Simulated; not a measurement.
**Data sheet: Pt (DFT)**

Pt:
```yaml
crystal:
  lattice:
    - [0.00000, 1.95896, 1.95896]
    - [1.95896, 0.00000, 1.95896]
    - [1.95896, 1.95896, 0.00000]
  atoms:
    - { symbol: Pt, position: [0.00000, 0.00000, 0.00000] }
```

Space group Fm-3m (No. 225), fcc (Cu type); conventional cell a = b = c = 3.9179 Å, α = β = γ = 90.00°.

Method: PBEsol in a plane-wave PAW code. Geometry: relaxed at this level of theory. Other levels are named where they apply.

**Cell and energy**

```json
{
  "volume_per_atom": "15.04 Å³",
  "density": "21.55 g/cm³"
}
```

**Electronic structure**

```json
{
 "electronic_character": "metallic (no gap)",
 "Density of states at the Fermi level": "2.0 states/eV per atom (mean over ±0.08 eV)",
 "Gap with spin–orbit coupling": "none (metallic)"
}
```

**Mechanics**

```json
{
 "Bulk modulus (Birch–Murnaghan fit)": "287 GPa",
 "Pressure derivative B′": "5.4",
 "Elastic constants (relaxed ions, GPa)": "C11 = 360, C12 = 252, C44 = 88.0",
 "mechanical_stability": "stable (all eigenvalues of C positive)",
 "hill_bulk_and_shear_moduli": "288 and 72.5 GPa",
 "Young's modulus": "201 GPa",
 "Poisson's ratio": "0.38",
 "debye_temperature_from_the_elastic_constants": "250 K"
}
```

Measured values beside these (the calculation is for a static lattice, so differences also hold thermal and zero-point effects unless the basis says static lattice):

| quantity | measured | PBEsol | basis and source |
|---|---|---|---|
| a (Å) | 3.913 | 3.918 | static lattice; 0 K; static lattice: zero-point anharmonic expansion removed; as given in Daniel Mejia-Rodriguez, S. B. Trickey, Physical review. B. (2018), arXiv:1807.09216 |
| B₀ (GPa) | 289 | 287 | static lattice; 0 K; corrected for temperature and zero-point phonon effects; as given in H. Levämäki, M. P. J. Punkkinen, K. Kokko et al., Physical Review B (2014), arXiv:1402.3671 |
| C11 (GPa) | 358 | 360 | 0 K or low temperature; 0 K; low-temperature values given for 0 K; zero-point effects included; as given in Changle Li, Song Lu, Levente Vitos, Scripta Materialia (2021), arXiv:2102.01972 |
| C12 (GPa) | 254 | 252 | 0 K or low temperature; 0 K; low-temperature values given for 0 K; zero-point effects included; as given in Changle Li, Song Lu, Levente Vitos, Scripta Materialia (2021), arXiv:2102.01972 |
| C44 (GPa) | 77.4 | 88.0 | 0 K or low temperature; 0 K; low-temperature values given for 0 K; zero-point effects included; as given in Changle Li, Song Lu, Levente Vitos, Scripta Materialia (2021), arXiv:2102.01972 |

The PBEsol relaxation kept the symmetry of its start. No spin polarisation was allowed. As this level gives no gap, shear constants depend on the k-mesh and smearing (Fermi–Dirac, 0.1 eV here). On the denser mesh and wider smearing of the elastic run this cell carries a stress of 0.4 GPa. Spin–orbit coupling is left out wherever it is not named.

Potentials: the earlier of the program's two PAW sets. The files were generated under PBE; for other functionals the program regenerates the frozen cores, and for LDA and PBEsol the local potential too.
